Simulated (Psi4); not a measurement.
# C3H4 (SMILES C#CC) at BHLYP/def2-SVPD, part 2 of 2

Psi4 1.11. Earlier steps stand in the parts before.

### 3 The triplet: energy and forces at UBHLYP/def2-SVPD

The input, c3h4.xyz:

```xyz
7
C3H4
C     -1.347190    -0.669570    -0.791960
C     -0.396330    -0.196990    -0.233110
C      0.752130     0.373790     0.442180
H     -2.190260    -1.088470    -1.287720
H      1.261230     1.096880    -0.199350
H      0.449670     0.887820     1.357540
H      1.470770    -0.403460     0.712420
```

The input, job.py:

```python
import psi4

psi4.set_memory('2200 MB')
psi4.set_num_threads(1)
psi4.set_output_file('run.log', False)

with open('c3h4.xyz') as f:
    atoms = ''.join(f.readlines()[2:])
mol = psi4.geometry('0 3\n' + atoms + 'symmetry c1\nno_reorient\nno_com')

psi4.set_options({
    'reference': 'uks',
    'puream': True,
    'e_convergence': 1e-09,
    'd_convergence': 1e-08,
    'scf_type': 'pk',
    'dft_radial_points': 99,
    'dft_spherical_points': 590,
    'maxiter': 100,
})

result, w = psi4.gradient('bhhlyp/def2-SVPD', return_wfn=True)
psi4.oeprop(w, 'DIPOLE', 'MULLIKEN_CHARGES', 'LOWDIN_CHARGES', title='BHHLYP')
print('gradient / Eh bohr^-1')
print(result.np.round(6))
print(f'energy = {w.energy():.10f} Eh')
```

Command:

```sh
python job.py
```

run.log:

```text
INFO     [psi4.driver.task_planner:259] PLANNING Atomic:  keywords={'DFT_RADIAL_POINTS': 99, 'DFT_SPHERICAL_POINTS': 590, 'D_CONVERGENCE': 1e-08, 'E_CONVERGENCE': 1e-09, 'MAXITER': 100, 'PUREAM': 1, 'REFERENCE': 'UKS', 'SCF_TYPE': 'PK', 'function_kwargs': {}}
INFO     [psi4.driver.driver:644] Compute gradient(): method=bhhlyp, basis=def2-svpd, molecule=default, nre=58.945343781628985
 [-0.20407369 -0.0993205  -0.11171484]
 [ 0.01332732  0.0077422   0.01259787]
 [-0.00086462 -0.0004225  -0.00060175]
 [ 0.00057314 -0.00098187 -0.00023743]
 [-0.00322608 -0.00571898 -0.010197  ]
 [-0.00327446  0.00128138 -0.00371846]]

    h
    h
    h

    -----------------------------------------------------------------------

    Memory:     2.0 GiB
    Threads:    1
                ecpint, einsums, f̶o̶r̶t̶e̶, gauxc, gcp, g̶d̶m̶a̶, geometric, g̶p̶u̶_̶d̶f̶c̶c̶,
                i̶n̶t̶e̶g̶r̶a̶t̶o̶r̶x̶x̶, i̶p̶i̶, libefp, m̶d̶i̶, m̶p̶2̶d̶, m̶r̶c̶c̶, ooo,
                o̶p̶e̶n̶f̶e̶r̶m̶i̶o̶n̶p̶s̶i̶4̶, pcmsolver, p̶s̶i̶4̶f̶o̶c̶k̶c̶i̶, p̶s̶i̶x̶a̶s̶,
                p̶y̶e̶i̶n̶s̶u̶m̶s̶, r̶e̶s̶p̶, s̶i̶m̶i̶n̶t̶, s̶n̶s̶m̶p̶2̶,
                v̶2̶r̶d̶m̶_̶c̶a̶s̶s̶c̶f̶

gradient() will perform analytic gradient computation.

   => Loading Basis Set <=

    Name: DEF2-SVPD
    Role: ORBITAL
    Keyword: BASIS

         ---------------------------------------------------------
                                   SCF
                              UKS Reference
                        1 Threads,   2098 MiB Core
         ---------------------------------------------------------

  ==> Geometry <==

    Molecular point group: c1
    Full point group: C1

    Geometry (in Angstrom), charge = 0, multiplicity = 3:

       Center              X                  Y                   Z               Mass
    ------------   -----------------  -----------------  -----------------  -----------------
         C           -1.347190000000    -0.669570000000    -0.791960000000    12.000000000000
         C           -0.396330000000    -0.196990000000    -0.233110000000    12.000000000000
         C            0.752130000000     0.373790000000     0.442180000000    12.000000000000
         H           -2.190260000000    -1.088470000000    -1.287720000000     1.007825032230
         H            1.261230000000     1.096880000000    -0.199350000000     1.007825032230
         H            0.449670000000     0.887820000000     1.357540000000     1.007825032230
         H            1.470770000000    -0.403460000000     0.712420000000     1.007825032230

  Running in c1 symmetry.

  Rotational constants: A =      5.35043  B =      0.26677  C =      0.26677 [cm^-1]
  Rotational constants: A = 160401.92921  B =   7997.65399  C =   7997.65231 [MHz]
  Nuclear repulsion =   58.945343781628985

  Charge       = 0
  Multiplicity = 3
  Electrons    = 22
  Nalpha       = 12
  Nbeta        = 10

  ==> Algorithm <==

  SCF Algorithm Type is PK.
  DIIS enabled.
  MOM disabled.
  Fractional occupation disabled.
  Guess Type is SAD.
  Energy threshold   = 1.00e-09
  Density threshold  = 1.00e-08
  Integral threshold = 1.00e-12

  ==> Primary Basis <==

  Basis Set: DEF2-SVPD
    Blend: DEF2-SVPD
    Number of shells: 40
    Number of basis functions: 92
    Number of Cartesian functions: 98
    Spherical Harmonics?: true
    Max angular momentum: 2

  ==> DFT Potential <==

   => LibXC <=

    Version 7.1.2

   => Composite Functional: BHANDHLYP <=

    BHandHLYP Hyb-GGA Exchange-Correlation Functional

    Defined through Gaussian implementation.

    Deriv               =              1
    GGA                 =           TRUE
    Meta                =          FALSE

    Exchange Hybrid     =           TRUE
    MP2 Hybrid          =          FALSE

   => Exchange Functionals <=

    0.5000         Becke 88

   => Exact (HF) Exchange <=

    0.5000               HF

   => Correlation Functionals <=

    1.0000   Lee, Yang & Parr

   => LibXC Density Thresholds  <==

    XC_HYB_GGA_XC_BHANDHLYP:  1.00E-15

   => Molecular Quadrature <=

    Radial Scheme          =       TREUTLER
    Pruning Scheme         =           NONE
    Nuclear Scheme         =       TREUTLER

    Blocking Scheme        =         OCTREE
    BS radius alpha        =              1
    Pruning alpha          =              1
    Radial Points          =             99
    Spherical Points       =            590
    Total Points           =         391604
    Total Blocks           =           2829
    Max Points             =            256
    Max Functions          =             92
    Weights Tolerance      =       1.00E-15

  ==> Integral Setup <==

  Using in-core PK algorithm.
   Calculation information:
      Number of atoms:                   7
      Number of AO shells:              40
      Number of primitives:             66
      Number of atomic orbitals:        98
      Number of basis functions:        92

      Integral cutoff                 1.00e-12
      Number of threads:                 1

  Performing in-core PK
  Using 18305562 doubles for integral storage.
  We computed 333816 shell quartets total.
  Whereas there are 336610 unique shell quartets.

  ==> DiskJK: Disk-Based J/K Matrices <==

    J tasked:                  Yes
    K tasked:                  Yes
    wK tasked:                  No
    Memory [MiB]:              595
    Schwarz Cutoff:          1E-12

  Cached 100.0% of DFT collocation blocks in 0.955 [GiB].

  Minimum eigenvalue in the overlap matrix is 3.6716105242E-05.
  Reciprocal condition number of the overlap matrix is 4.3723787452E-06.
    Using symmetric orthogonalization.

  ==> Pre-Iterations <==

  SCF Guess: Superposition of Atomic Densities via on-the-fly atomic UHF (no occupation information).

   -------------------------
    Irrep   Nso     Nmo
   -------------------------
     A         92      92
   -------------------------
    Total      92      92
   -------------------------

  ==> Iterations <==

                        Total Energy        Delta E     RMS |[F,P]|

   @UKS iter SAD:  -115.79483891936994   -1.15795e+02   0.00000e+00
   @UKS iter   1:  -116.12940482159942   -3.34566e-01   5.27812e-03 DIIS/ADIIS
   @UKS iter   2:  -116.20429462940942   -7.48898e-02   3.96039e-03 DIIS/ADIIS
   @UKS iter   3:  -116.28336657207392   -7.90719e-02   4.37401e-04 DIIS/ADIIS
   @UKS iter   4:  -116.28529850539680   -1.93193e-03   2.78779e-04 DIIS/ADIIS
   @UKS iter   5:  -116.28618264884696   -8.84143e-04   9.04462e-05 DIIS
   @UKS iter   6:  -116.28663114714016   -4.48498e-04   5.75238e-05 DIIS
   @UKS iter   7:  -116.28685445970548   -2.23313e-04   3.97216e-05 DIIS
   @UKS iter   8:  -116.28699357612420   -1.39116e-04   1.92676e-05 DIIS
   @UKS iter   9:  -116.28703349270705   -3.99166e-05   3.88076e-06 DIIS
   @UKS iter  10:  -116.28703441695403   -9.24247e-07   1.04707e-06 DIIS
   @UKS iter  11:  -116.28703443835477   -2.14007e-08   2.98709e-07 DIIS
   @UKS iter  12:  -116.28703443965748   -1.30271e-09   1.23204e-07 DIIS
   @UKS iter  13:  -116.28703444000777   -3.50298e-10   6.01174e-08 DIIS
   @UKS iter  14:  -116.28703444012703   -1.19257e-10   3.25546e-08 DIIS
   @UKS iter  15:  -116.28703444016786   -4.08278e-11   1.76509e-08 DIIS
   @UKS iter  16:  -116.28703444017536   -7.50333e-12   6.84245e-09 DIIS
  Energy and wave function converged.

  ==> Post-Iterations <==

   Electrons on quadrature grid:
      Nalpha   =   11.9999999255 ; deviation = -7.447e-08
      Nbeta    =    9.9999999911 ; deviation = -8.934e-09
      Ntotal   =   21.9999999166 ; deviation = -8.341e-08

   @Spin Contamination Metric:   8.787041096E-03
   @S^2 Expected:                2.000000000E+00
   @S^2 Observed:                2.008787041E+00
   @S   Expected:                1.000000000E+00
   @S   Observed:                1.000000000E+00

    Orbital Energies [Eh]
    ---------------------

    Alpha Occupied:

       1A    -10.617379     2A    -10.608416     3A    -10.605351
       4A     -0.926840     5A     -0.825514     6A     -0.622714
       7A     -0.539806     8A     -0.523303     9A     -0.504554
      10A     -0.415507    11A     -0.353242    12A     -0.117512

    Alpha Virtual:

      13A      0.042487    14A      0.074342    15A      0.078077
      16A      0.104975    17A      0.145631    18A      0.149593
      19A      0.170822    20A      0.172785    21A      0.183933
      22A      0.210708    23A      0.221187    24A      0.244210
      25A      0.285021    26A      0.288618    27A      0.297245
      28A      0.313748    29A      0.315775    30A      0.357653
      31A      0.362339    32A      0.369130    33A      0.375721
      34A      0.388514    35A      0.389387    36A      0.413089
      37A      0.424206    38A      0.426141    39A      0.462792
      40A      0.463970    41A      0.464653    42A      0.520238
      43A      0.528100    44A      0.532798    45A      0.536516
      46A      0.543584    47A      0.581421    48A      0.589371
      49A      0.685056    50A      0.887229    51A      0.903025
      52A      0.904953    53A      1.001054    54A      1.007767
      55A      1.012262    56A      1.054737    57A      1.073689
      58A      1.083537    59A      1.101119    60A      1.155122
      61A      1.227097    62A      1.244242    63A      1.247860
      64A      1.455412    65A      1.573213    66A      1.596351
      67A      1.628798    68A      1.633238    69A      1.689148
      70A      1.746142    71A      1.747012    72A      1.747540
      73A      1.873022    74A      1.882882    75A      2.027950
      76A      2.029547    77A      2.095703    78A      2.096940
      79A      2.172845    80A      2.231194    81A      2.241409
      82A      2.319860    83A      2.469517    84A      2.581275
      85A      2.587684    86A      2.853930    87A      3.025863
      88A      3.043688    89A      3.206908    90A      3.212784
      91A      3.263348    92A      4.035161

    Beta Occupied:

       1A    -10.619460     2A    -10.591653     3A    -10.588817
       4A     -0.875348     5A     -0.798584     6A     -0.590930
       7A     -0.524277     8A     -0.500393     9A     -0.484932
      10A     -0.334875

    Beta Virtual:

      11A     -0.111017    12A      0.043072    13A      0.079053
      14A      0.087282    15A      0.107043    16A      0.120014
      17A      0.150254    18A      0.159067    19A      0.173734
      20A      0.175338    21A      0.186447    22A      0.222257
      23A      0.238354    24A      0.259917    25A      0.296943
      26A      0.298151    27A      0.316791    28A      0.320227
      29A      0.330813    30A      0.362308    31A      0.370141
      32A      0.375457    33A      0.378005    34A      0.388876
      35A      0.396385    36A      0.424665    37A      0.427792
      38A      0.430434    39A      0.466558    40A      0.467595
      41A      0.469302    42A      0.530607    43A      0.532387
      44A      0.537343    45A      0.545994    46A      0.547472
      47A      0.590167    48A      0.594667    49A      0.693005
      50A      0.908371    51A      0.910609    52A      0.927618
      53A      1.009281    54A      1.015631    55A      1.018419
      56A      1.078200    57A      1.094521    58A      1.095283
      59A      1.110000    60A      1.166242    61A      1.249192
      62A      1.262692    63A      1.268765    64A      1.469784
      65A      1.599615    66A      1.615810    67A      1.634292
      68A      1.639105    69A      1.690382    70A      1.753958
      71A      1.809868    72A      1.811206    73A      1.884385
      74A      1.894112    75A      2.037377    76A      2.042053
      77A      2.156119    78A      2.157589    79A      2.180516
      80A      2.246752    81A      2.256382    82A      2.331829
      83A      2.473171    84A      2.592389    85A      2.595944
      86A      2.860864    87A      3.049394    88A      3.063121
      89A      3.214892    90A      3.223095    91A      3.276009
      92A      4.048431

    Final Occupation by Irrep:
              A
    DOCC [    10 ]
    SOCC [     2 ]
    NA   [    12 ]
    NB   [    10 ]

  @UKS Final Energy:  -116.28703444017536

   => Energetics <=

    Nuclear Repulsion Energy =             58.9453437816289849
    One-Electron Energy =                -271.2954580164545177
    Two-Electron Energy =                 105.2333754536431485
    DFT Exchange-Correlation Energy =      -9.1702956589929787
    Empirical Dispersion Energy =           0.0000000000000000
    VV10 Nonlocal Energy =                  0.0000000000000000
    Total Energy =                       -116.2870344401753613

  UHF NO Occupations:
  HONO-2 :   10  A 1.9979493
  HONO-1 :   11  A 1.0000000
  HONO-0 :   12  A 1.0000000
  LUNO+0 :   13  A 0.0020507
  LUNO+1 :   14  A 0.0012543
  LUNO+2 :   15  A 0.0007361
  LUNO+3 :   16  A 0.0001621

Computation Completed

Properties will be evaluated at   0.000000,   0.000000,   0.000000 [a0]

Properties computed using the SCF density matrix

 Multipole Moments:

 ------------------------------------------------------------------------------------
     Multipole            Electronic (a.u.)      Nuclear  (a.u.)        Total (a.u.)
 ------------------------------------------------------------------------------------

 L = 1.  Multiply by 2.5417464519 to convert [e a0] to [Debye]
 Dipole X            :          9.6104935           -9.3672401            0.2432534
 Dipole Y            :          4.7704325           -4.6560017            0.1144307
 Dipole Z            :          5.6180369           -5.5075123            0.1105246
 Magnitude           :                                                    0.2906583

 ------------------------------------------------------------------------------------

	total time  =         19 seconds =       0.32 minutes

         ------------------------------------------------------------
                                   SCF GRAD
         ------------------------------------------------------------

  ==> Geometry <==

    Molecular point group: c1
    Full point group: C1

    Geometry (in Angstrom), charge = 0, multiplicity = 3:

       Center              X                  Y                   Z               Mass
    ------------   -----------------  -----------------  -----------------  -----------------
         C           -1.347190000000    -0.669570000000    -0.791960000000    12.000000000000
         C           -0.396330000000    -0.196990000000    -0.233110000000    12.000000000000
         C            0.752130000000     0.373790000000     0.442180000000    12.000000000000
         H           -2.190260000000    -1.088470000000    -1.287720000000     1.007825032230
         H            1.261230000000     1.096880000000    -0.199350000000     1.007825032230
         H            0.449670000000     0.887820000000     1.357540000000     1.007825032230
         H            1.470770000000    -0.403460000000     0.712420000000     1.007825032230

  Nuclear repulsion =   58.945343781628985

  ==> Basis Set <==

  Basis Set: DEF2-SVPD
    Blend: DEF2-SVPD
    Number of shells: 40
    Number of basis functions: 92
    Number of Cartesian functions: 98
    Spherical Harmonics?: true
    Max angular momentum: 2

  ==> DirectJKGrad: Integral-Direct SCF Gradients <==

    Gradient:                    1
    J tasked:                  Yes
    K tasked:                  Yes
    wK tasked:                  No
    Integrals threads:           1
    Schwarz Cutoff:          1E-12

  ==> DFT Potential <==

   => LibXC <=

    Version 7.1.2

   => Composite Functional: BHANDHLYP <=

    BHandHLYP Hyb-GGA Exchange-Correlation Functional

    Defined through Gaussian implementation.

    Deriv               =              1
    GGA                 =           TRUE
    Meta                =          FALSE

    Exchange Hybrid     =           TRUE
    MP2 Hybrid          =          FALSE

   => Exchange Functionals <=

    0.5000         Becke 88

   => Exact (HF) Exchange <=

    0.5000               HF

   => Correlation Functionals <=

    1.0000   Lee, Yang & Parr

   => LibXC Density Thresholds  <==

    XC_HYB_GGA_XC_BHANDHLYP:  1.00E-15

   => Molecular Quadrature <=

    Radial Scheme          =       TREUTLER
    Pruning Scheme         =           NONE
    Nuclear Scheme         =       TREUTLER

    Blocking Scheme        =         OCTREE
    BS radius alpha        =              1
    Pruning alpha          =              1
    Radial Points          =             99
    Spherical Points       =            590
    Total Points           =         391604
    Total Blocks           =           2829
    Max Points             =            256
    Max Functions          =             92
    Weights Tolerance      =       1.00E-15

  -Total Gradient:
     Atom            X                  Y                   Z
    ------   -----------------  -----------------  -----------------
       1        0.197538459229     0.097420290443     0.113871644407
       2       -0.204073685173    -0.099320495293    -0.111714844475
       3        0.013327316625     0.007742199864     0.012597874863
       4       -0.000864623014    -0.000422501594    -0.000601753099
       5        0.000573137734    -0.000981870312    -0.000237425352
       6       -0.003226076098    -0.005718983039    -0.010196997889
       7       -0.003274457112     0.001281381728    -0.003718455461

	total time  =          3 seconds =       0.05 minutes

Properties will be evaluated at   0.000000,   0.000000,   0.000000 [a0]

Properties computed using the BHHLYP density matrix

 Multipole Moments:

 ------------------------------------------------------------------------------------
     Multipole            Electronic (a.u.)      Nuclear  (a.u.)        Total (a.u.)
 ------------------------------------------------------------------------------------

 L = 1.  Multiply by 2.5417464519 to convert [e a0] to [Debye]
 Dipole X            :          9.6104935           -9.3672401            0.2432534
 Dipole Y            :          4.7704325           -4.6560017            0.1144307
 Dipole Z            :          5.6180369           -5.5075123            0.1105246
 Magnitude           :                                                    0.2906583

 ------------------------------------------------------------------------------------
  Mulliken Charges: (a.u.)
   Center  Symbol    Alpha    Beta     Spin     Total
       1     C     4.02271  2.97312  1.04960 -0.99583
       2     C     3.12860  2.13617  0.99243  0.73523
       3     C     2.57520  2.75320 -0.17800  0.67160
       4     H     0.56770  0.59202 -0.02432 -0.15971
       5     H     0.54061  0.53624  0.00437 -0.07685
       6     H     0.60028  0.49147  0.10882 -0.09175
       7     H     0.56490  0.51779  0.04711 -0.08269

   Total alpha = 12.00000, Total beta = 10.00000, Total charge = -0.00000

  Lowdin Charges: (a.u.)
   Center  Symbol    Alpha    Beta     Spin     Total
       1     C     3.36865  2.48331  0.88535  0.14804
       2     C     3.46846  2.62451  0.84395 -0.09297
       3     C     2.99352  2.91222  0.08130  0.09426
       4     H     0.59603  0.50586  0.09017 -0.10189
       5     H     0.50533  0.50231  0.00302 -0.00764
       6     H     0.54623  0.47902  0.06721 -0.02525
       7     H     0.52178  0.49278  0.02901 -0.01456

  Total alpha = 12.00000, Total beta = 10.00000, Total charge =  0.00000
```

On the terminal:

```text
gradient / Eh bohr^-1
[[ 0.197538  0.09742   0.113872]
 [-0.204074 -0.09932  -0.111715]
 [ 0.013327  0.007742  0.012598]
 [-0.000865 -0.000423 -0.000602]
 [ 0.000573 -0.000982 -0.000237]
 [-0.003226 -0.005719 -0.010197]
 [-0.003274  0.001281 -0.003718]]
energy = -116.2870344402 Eh
```

Run time: 24 s. Hardware: 1 thread of Intel Xeon 6975P-C (Granite Rapids), shared host; peak memory 1.3 GiB.

### 4 Outcome

What follows sums up all 2 parts.

Level: BHLYP/def2-SVPD.

| quantity | value |
| --- | --- |
| singlet: total energy | -116.49504 Eh |
| singlet: dipole moment | 0.77 D |
| singlet: HOMO energy | -8.84 eV |
| singlet: LUMO energy | 1.21 eV |
| singlet: HOMO–LUMO gap | 10.05 eV |
| triplet: total energy | -116.28703 Eh |
| triplet: dipole moment | 0.74 D |
| triplet: HOMO energy (highest over α and β) | -3.20 eV |
| triplet: LUMO energy (lowest over α and β) | -3.02 eV |
| triplet: ⟨S²⟩ | 2.009 |
| triplet: largest force on an atom | 13.008 eV/Å |
| vertical energy of the triplet above the singlet | 5.660 eV |

In words: At this shape the triplet lies 5.66 eV (546 kJ/mol) above the singlet. At BHLYP/def2-SVPD: Experiment gives 0.78 D for the dipole moment (NIST CCCBDB), so the computed value is within 0.01 D.
